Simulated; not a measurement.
With the unnamed program at the r²SCAN level (PAW), Nb in the bcc (W type) structure (Im-3m) relaxes to a = 3.302 Å.

Electronic character: metallic (no gap). Gap from r²SCAN with spin–orbit coupling: none (metallic).

The bulk modulus is 1720 kbar. The relaxed-ion elastic constants in GPa are C11 = 252, C12 = 137, C44 = 11.8. The elastic constants imply a Debye temperature near 215 K.

Measured, for comparison: a (Å) 3.294 [static lattice; 0 K; as given in Daniel Mejia-Rodriguez, S. B. Trickey, Physical review. B. (2018), arXiv:1807.09216] against 3.302; B₀ (GPa) 173 [static lattice; 0 K; as given in Daniel Mejia-Rodriguez, S. B. Trickey, Physical review. B. (2018), arXiv:1807.09216] against 172; C11 (GPa) 253 [0 K or low temperature; 4 K; as given in Rui Wang, Xiaoxiao Ma, Linfeng Zhang et al., Physical Review Materials (2022), arXiv:2209.12322] against 252. The calculation is for a static lattice.

Symmetry was held in the r²SCAN relaxation. No spin polarisation was allowed. As this level gives no gap, shear constants depend on the k-mesh and smearing (Fermi–Dirac, 0.1 eV here). On the denser mesh and wider smearing of the elastic run this cell carries a stress of 0.4 GPa. Spin–orbit coupling is left out wherever it is not named.

Potentials: the earlier of the program's two PAW sets. The files were generated under PBE; for other functionals the program regenerates the frozen cores, and for LDA and PBEsol the local potential too.
